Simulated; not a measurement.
Nb (bcc, W type): values from a third-order Birch-Murnaghan fit to a volume scan beside measured ones. Computed values: PBEsol (plane waves to 420 eV, PAW, scalar-relativistic). Nb is run without spin polarisation. Nb was relaxed with its symmetry unable to fall. The relaxation of Nb began in P-1 and ended in this group.

```csv
quantity,reference,kind,PBEsol,difference
Lattice constant a (Å),3.294,"measured, corrected to the static lattice",3.272,-0.7 %
Bulk modulus B₀ (GPa),173.2,"measured, corrected to the static lattice",183,+5.9 %
```

PBEsol underestimates the lattice constant a by 0.7 %. PBEsol overestimates the bulk modulus B₀ by 5.9 %.

References as given in: Daniel Mejia-Rodriguez, S. B. Trickey, Physical Review B (2018), arXiv:1807.09216.

(Under strain, the slope of the energy per volume gives the stress and its curvature an elastic modulus.)
